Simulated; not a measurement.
# BSi2 (quartet): correlated methods under varied settings at a displaced geometry (v1)

What do other methods and options give for BSi2 (quartet) at this geometry, and how long do they take?

The runs use an electronic-structure code, Gaussian basis; the settings change from run to run.

20 further runs of the same task are left out: 9 that didn't finish, 11 set aside as unsound or not needed. Runs told in other sessions of the task aren't counted.

### 1 The geometry

The geometry is a PBE0/def2-TZVP stationary point (not a proven minimum) with its atoms shifted at random (size 0.040 Å).

3 atoms, charge 0, spin multiplicity 4.

Atoms are counted from 1 here; the program's logs count them from 0.

Bond lengths: Si1–B2 1.966 Å, B2–Si3 1.999 Å. Angles: Si1–B2–Si3 177.4°.

Coordinates:

| atom | x (Å) | y (Å) | z (Å) |
| --- | --- | --- | --- |
| Si1 | -0.0154 | -0.0090 | 1.9761 |
| B2 | -0.0163 | -0.0252 | 0.0105 |
| Si3 | 0.0317 | 0.0342 | -1.9866 |

### 2 CCSD/cc-pVDZ

The input, in.yaml:

```yaml
crystal:
  periodic: [false, false, false]
  atoms:
    - {symbol: Si, position_ang: [-0.015433, -0.009008, 1.976141]}
    - {symbol: B, position_ang: [-0.016266, -0.025151, 0.010487]}
    - {symbol: Si, position_ang: [0.031698, 0.034159, -1.986628]}
basis:
  gaussian: {orbitals: cc-pVDZ}
magnetization: {spin_polarized: false, initial_magnetization: 3}
hamiltonian: {xc: {name: r2SCAN}}
correlation: {method: ccsd, electrons: valence, diis_vectors: 1}
scf: {lower_state_search: off}
```

Command:

```bash
$ dft run in.yaml --threads 1 --pin off --events-out ev --progress --plain --max-ram 2393MiB
```

Standard output:

```text
Functional definition: r2SCAN
  name "r2SCAN"
  cite "Furness, Kaplan, Ning, Perdew & Sun, J. Phys. Chem. Lett. 11, 8208 (2020) doi:10.1021/acs.jpclett.0c02405"
  cite "Furness, Kaplan, Ning, Perdew & Sun, J. Phys. Chem. Lett. 11, 9248 (2020) doi:10.1021/acs.jpclett.0c03077"
  parent r2scan
  parameter k0 = 0.174
  parameter k1 = 0.065
  parameter a1 = 4.9479
  exchange = r2scan_x(k0 = k0, k1 = k1, a1 = a1)
  correlation = r2scan_c
these checks for a lower state are left out or cut short: stability, starts, cluster_reference, orbital_swaps, neighbouring_geometries, increment
503 factors; integrals over basis functions are off by at most 9.7e-4 eV
mean field evaluation 1: about -16421.9596 eV, gradient 1.7e1 eV
mean field evaluation 2: about -16421.9549 eV, gradient 1.7e1 eV
mean field evaluation 4: about -16423.3055 eV, gradient 2.6e0 eV
mean field evaluation 8: about -16423.3477 eV, gradient 1.0e0 eV
mean field evaluation 16: about -16423.3604 eV, gradient 4.3e-1 eV
mean field evaluation 32: about -16423.3632 eV, gradient 1.8e-3 eV
mean field -16423.36318790 eV, -603.5474649998 hartree, gradient 2.2e-6 eV, S^2 3.750000; 0 other end points of the search recorded, 0 dependent functions left out
11 core orbitals not correlated: weight in the atoms' cores, before any rotation towards them, 1.000 or more for the frozen orbitals, at most 0.000 for the correlated occupied ones
reference -16391.05471831 eV, -602.3601506418 hartree; 7, 4 occupied and 32, 35 virtual orbitals, 503 factors
second order -5.32403705 eV of doubles, -0.29821899 eV of singles
cycle   1  -6.27084869 eV  change   -6.5e-1 eV  update   8.2e-2
cycle   2  -6.55097516 eV  change   -2.8e-1 eV  update   3.1e-2
cycle   3  -6.58051102 eV  change   -3.0e-2 eV  update   1.1e-2
cycle   4  -6.59293350 eV  change   -1.2e-2 eV  update   4.9e-3
cycle   5  -6.59271769 eV  change    2.2e-4 eV  update   2.4e-3
cycle   6  -6.59506566 eV  change   -2.3e-3 eV  update   1.4e-3
cycle   7  -6.59536366 eV  change   -3.0e-4 eV  update   8.1e-4
cycle   8  -6.59600135 eV  change   -6.4e-4 eV  update   5.0e-4
cycle   9  -6.59604922 eV  change   -4.8e-5 eV  update   2.9e-4
cycle  10  -6.59619114 eV  change   -1.4e-4 eV  update   2.0e-4
cycle  11  -6.59621921 eV  change   -2.8e-5 eV  update   1.3e-4
cycle  12  -6.59626859 eV  change   -4.9e-5 eV  update   9.7e-5
cycle  13  -6.59627806 eV  change   -9.5e-6 eV  update   6.7e-5
cycle  14  -6.59629295 eV  change   -1.5e-5 eV  update   5.2e-5
cycle  15  -6.59629650 eV  change   -3.5e-6 eV  update   4.0e-5
cycle  16  -6.59630294 eV  change   -6.4e-6 eV  update   3.2e-5
cycle  17  -6.59630400 eV  change   -1.1e-6 eV  update   2.5e-5
cycle  18  -6.59630624 eV  change   -2.2e-6 eV  update   2.0e-5
cycle  19  -6.59630623 eV  change    1.3e-8 eV  update   1.6e-5
cycle  20  -6.59630713 eV  change   -9.0e-7 eV  update   1.3e-5
Total energy: -16397.65102543 eV, -602.6025604576 hartree
Checks for a lower state left out: stability, starts, cluster_reference, orbital_swaps, neighbouring_geometries, increment
```

Wall time 14 s (1 thread of Intel Xeon Platinum 8488C, shared host).

From the report: correlation -6.5963 eV; T1 0.028; largest double amplitude 0.09. The orbitals are Kohn-Sham ones, so correlation energy and T1 don't compare with those on Hartree-Fock orbitals.

### 3 BCCD(T)/6-31G*

The input, in.yaml:

```yaml
crystal:
  periodic: [false, false, false]
  atoms:
    - {symbol: Si, position_ang: [-0.015433, -0.009008, 1.976141]}
    - {symbol: B, position_ang: [-0.016266, -0.025151, 0.010487]}
    - {symbol: Si, position_ang: [0.031698, 0.034159, -1.986628]}
basis:
  gaussian: {orbitals: "6-31G*"}
magnetization: {spin_polarized: false, initial_magnetization: 3}
hamiltonian: {xc: {name: PBE0}}
correlation: {method: bccd_t, electrons: valence}
output: {forces: true}
```

The command is unchanged.

Standard output:

```text
Functional definition: PBE0
  name "PBE0"
  cite "Adamo & Barone, J. Chem. Phys. 110, 6158 (1999) doi:10.1063/1.478522"
  cite "Perdew, Burke & Ernzerhof, Phys. Rev. Lett. 77, 3865 (1996) doi:10.1103/PhysRevLett.77.3865"
  parent pbe
  parameter a = 0.25
  parameter kappa = 0.804
  parameter beta = 0.06672455060314922
  exchange = (1 - a)*pbe_x(kappa = kappa, mu = beta*pi^2/3) + a*exact_x
  correlation = pbe_c(beta = beta)
473 factors; integrals over basis functions are off by at most 8.6e-4 eV
mean field evaluation 1: about -16416.2583 eV, gradient 1.1e1 eV
mean field evaluation 2: about -16416.3053 eV, gradient 1.1e1 eV
mean field evaluation 4: about -16416.8507 eV, gradient 2.3e0 eV
mean field evaluation 8: about -16416.8761 eV, gradient 2.2e-1 eV
mean field evaluation 16: about -16416.8765 eV, gradient 9.6e-5 eV
mean field evaluation 32: about -16416.8763 eV, gradient 1.4e-1 eV
mean field evaluation 64: about -16416.8762 eV, gradient 1.2e-2 eV
mean field evaluation 96: about -16416.8754 eV, gradient 1.4e-1 eV
mean field -16416.87651158 eV, -603.3090840421 hartree, gradient 1.6e-10 eV, S^2 3.750000; 10 other end points of the search recorded, 0 dependent functions left out
mean field evaluation 128: about -16388.9206 eV, gradient 2.6e-1 eV
mean field evaluation 160: about -16389.6911 eV, gradient 4.1e-1 eV
mean field evaluation 192: about -16385.0345 eV, gradient 1.2e1 eV
mean field evaluation 224: about -16389.6922 eV, gradient 1.7e-2 eV
mean field evaluation 256: about -16389.6828 eV, gradient 3.8e-1 eV
mean field evaluation 288: about -16387.7161 eV, gradient 5.0e0 eV
mean field evaluation 320: about -16390.6395 eV, gradient 7.5e-3 eV
mean field evaluation 352: about -16390.6391 eV, gradient 4.5e-2 eV
mean field evaluation 384: about -16387.5859 eV, gradient 8.9e0 eV
mean field evaluation 416: about -16390.6295 eV, gradient 5.5e-1 eV
mean field evaluation 448: about -16390.2473 eV, gradient 2.5e0 eV
mean field evaluation 480: about -16390.6394 eV, gradient 4.7e-2 eV
11 core orbitals not correlated: weight in the atoms' cores, before any rotation towards them, 1.000 or more for the frozen orbitals, at most 0.000 for the correlated occupied ones
reference -16390.05657826 eV, -602.3234696717 hartree; 7, 4 occupied and 35, 38 virtual orbitals, 473 factors
second order -5.02228177 eV of doubles, -0.26623046 eV of singles
cycle   1  -5.87192074 eV  change   -5.8e-1 eV  update   8.2e-2
cycle   2  -6.13015232 eV  change   -2.6e-1 eV  update   3.0e-2
cycle   3  -6.17579526 eV  change   -4.6e-2 eV  update   1.2e-2
cycle   4  -6.17824949 eV  change   -2.5e-3 eV  update   4.0e-3
cycle   5  -6.17865080 eV  change   -4.0e-4 eV  update   1.3e-3
cycle   6  -6.17840720 eV  change    2.4e-4 eV  update   5.7e-4
cycle   7  -6.17838918 eV  change    1.8e-5 eV  update   2.8e-4
cycle   8  -6.17841578 eV  change   -2.7e-5 eV  update   1.6e-4
cycle   9  -6.17841318 eV  change    2.6e-6 eV  update   1.1e-4
cycle  10  -6.17840356 eV  change    9.6e-6 eV  update   7.2e-5
cycle  11  -6.17841657 eV  change   -1.3e-5 eV  update   4.5e-5
cycle  12  -6.17841038 eV  change    6.2e-6 eV  update   2.6e-5
cycle  13  -6.17841545 eV  change   -5.1e-6 eV  update   1.6e-5
cycle  14  -6.17841059 eV  change    4.9e-6 eV  update   1.1e-5
cycle  15  -6.17840984 eV  change    7.5e-7 eV  update   7.9e-6
cycle  16  -6.17840936 eV  change    4.8e-7 eV  update   5.7e-6
cycle  17  -6.17840922 eV  change    1.5e-7 eV  update   4.2e-6
cycle  18  -6.17840918 eV  change    4.0e-8 eV  update   3.5e-6
cycle  19  -6.17840897 eV  change    2.1e-7 eV  update   2.9e-6
cycle  20  -6.17840913 eV  change   -1.6e-7 eV  update   2.2e-6
cycle  21  -6.17840918 eV  change   -5.2e-8 eV  update   1.2e-6
cycle  22  -6.17840930 eV  change   -1.2e-7 eV  update   6.0e-7
cycle  23  -6.17840923 eV  change    6.7e-8 eV  update   3.8e-7
cycle  24  -6.17840915 eV  change    8.2e-8 eV  update   2.5e-7
cycle  25  -6.17840920 eV  change   -5.2e-8 eV  update   1.7e-7
cycle  26  -6.17840920 eV  change    1.6e-9 eV  update   1.1e-7
cycle  27  -6.17840917 eV  change    3.2e-8 eV  update   7.3e-8
cycle  28  -6.17840916 eV  change    7.2e-9 eV  update   5.0e-8
cycle  29  -6.17840919 eV  change   -3.0e-8 eV  update   3.8e-8
cycle  30  -6.17840919 eV  change  -2.2e-12 eV  update   3.0e-8
cycle  31  -6.17840919 eV  change   1.2e-10 eV  update   2.6e-8
cycle  32  -6.17840919 eV  change    6.5e-9 eV  update   2.2e-8
cycle  33  -6.17840919 eV  change   -4.0e-9 eV  update   2.0e-8
cycle  34  -6.17840919 eV  change    3.6e-9 eV  update   1.7e-8
cycle  35  -6.17840919 eV  change   -4.0e-9 eV  update   1.6e-8
cycle  36  -6.17840919 eV  change  -9.5e-10 eV  update   1.7e-8
cycle   1  -6.17840922 eV  update   1.2e-7
cycle   2  -6.17840922 eV  change   -2.7e-9 eV  update   4.3e-8
cycle   3  -6.17840922 eV  change    1.1e-9 eV  update   1.7e-8
cycle   4  -6.17840922 eV  change   6.3e-10 eV  update   9.0e-9
cycle   5  -6.17840922 eV  change    1.0e-9 eV  update   5.9e-9
cycle   6  -6.17840922 eV  change  -2.8e-11 eV  update   4.3e-9
cycle   7  -6.17840922 eV  change  -6.5e-10 eV  update   3.2e-9
cycle   8  -6.17840922 eV  change  -1.6e-10 eV  update   2.5e-9
cycle   9  -6.17840922 eV  change   1.6e-10 eV  update   2.0e-9
cycle  10  -6.17840922 eV  change   3.5e-10 eV  update   1.5e-9
cycle  11  -6.17840922 eV  change   1.0e-10 eV  update   1.1e-9
perturbative correction -0.27524692 eV, -0.0101151378 hartree
the calculation of the forces begins
mean field evaluation 512: about -16390.0566 eV, gradient 1.5e1 eV
Total energy: -16396.51023440 eV, -602.5606371604 hartree
Atom 0 at    -0.015433    -0.009008     1.976141 Å, force    -0.006290    -0.010929    -0.155256 eV/Å
Atom 1 at    -0.016266    -0.025151     0.010487 Å, force     0.023725     0.034416    -0.315638 eV/Å
Atom 2 at     0.031698     0.034159    -1.986628 Å, force    -0.017435    -0.023487     0.470894 eV/Å
Dipole moment:    -0.004131    -0.006492    -0.011261 e Å
```

It took 36 s on 1 thread of Intel Xeon Platinum 8488C, shared host; peak memory 0.26 GiB.

From the report: correlation -6.4537 eV; largest double amplitude 0.09.

### 4 CISD/6-31++G**

Edit in.yaml of step 3 so:

```diff
@@ -7,6 +7,5 @@
 basis:
-  gaussian: {orbitals: "6-31G*"}
+  gaussian: {orbitals: "6-31++G**"}
 magnetization: {spin_polarized: false, initial_magnetization: 3}
-hamiltonian: {xc: {name: PBE0}}
-correlation: {method: bccd_t, electrons: valence}
+correlation: {active_space: {ras: {orbitals: [4, 3, 47], electrons: 11, max_holes: 2, max_particles: 2}, fixed_orbitals: true}}
 output: {forces: true}
```

Same command.

Standard output:

```text
Functional definition: HF
  name "HF"
  cite "Fock, Z. Phys. 61, 126 (1930) doi:10.1007/BF01340294"
  parent pbe
  exchange = exact_x
  correlation = 0
545 factors; integrals over basis functions are off by at most 9.1e-4 eV
mean field evaluation 1: about -16387.5126 eV, gradient 1.1e1 eV
mean field evaluation 2: about -16387.5524 eV, gradient 1.1e1 eV
mean field evaluation 4: about -16388.3448 eV, gradient 3.0e0 eV
mean field evaluation 8: about -16388.4137 eV, gradient 5.9e-1 eV
mean field evaluation 16: about -16388.4532 eV, gradient 1.8e0 eV
mean field evaluation 32: about -16390.5223 eV, gradient 1.7e-2 eV
mean field evaluation 64: about -16388.5823 eV, gradient 2.5e-6 eV
mean field evaluation 96: about -16390.5221 eV, gradient 7.8e-3 eV
mean field evaluation 128: about -16389.3654 eV, gradient 4.9e0 eV
mean field evaluation 160: about -16390.5194 eV, gradient 3.3e-1 eV
mean field evaluation 192: about -16390.5032 eV, gradient 7.6e-1 eV
mean field evaluation 224: about -16388.4010 eV, gradient 1.1e0 eV
mean field evaluation 256: about -16388.4135 eV, gradient 1.4e-4 eV
mean field -16390.52234280 eV, -602.3405862027 hartree, gradient 2.2e-10 eV, S^2 3.750000; 15 other end points of the search recorded, 0 dependent functions left out
reference -16390.52234280 eV, -602.3405862027 hartree; 18, 15 occupied and 47, 50 virtual orbitals, 545 factors
state -16395.90618919 eV, -602.5384389085 hartree
the calculation of the forces begins
Total energy: -16395.90618919 eV, -602.5384389085 hartree
Atom 0 at    -0.015433    -0.009008     1.976141 Å, force    -0.008542    -0.015738    -0.329315 eV/Å
Atom 1 at    -0.016266    -0.025151     0.010487 Å, force     0.031458     0.046677    -0.280531 eV/Å
Atom 2 at     0.031698     0.034159    -1.986628 Å, force    -0.022916    -0.030939     0.609845 eV/Å
Dipole moment:    -0.002450    -0.003885    -0.011111 e Å
```

Run time: 34 s. Hardware: 1 thread of Intel Xeon Platinum 8488C, shared host; peak memory 0.42 GiB.

From the report: 242,742 determinants.

(Part 1 of 2 ends here.)
